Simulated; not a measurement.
For cubic perovskite BaSnO3, PBE-D3(BJ) (PAW) gives:

lattice parameter a: 4.149 Å
bulk modulus B0: 141 GPa
cohesive energy: 5.29 eV/atom

What does HSE06 (plane waves, PAW) give for the same quantities?


- lattice constant a: 4.122 Å (decreases by 0.7 %)
- bulk modulus: 160 GPa (increases by 13 %)
- cohesive energy: 4.87 eV/atom (drops by 0.42 eV/atom)

For comparison: lattice constant a 4.116 Å (measured, temperature not stated, not corrected to a static lattice; as tabulated in Lee et al. (2017), arXiv:1707.09778).

Changes are worked out from the printed values.

Unless a cell is named, each level is at its own relaxed cell (PBE-D3(BJ) 14.29, HSE06 14.00 Å³/atom).

Levels without +SOC leave out spin–orbit coupling, which shifts energies and cells of such heavy elements.

The program's density-functional and Hartree–Fock values are scalar-relativistic unless marked +SOC, with PAW data made under PBE.
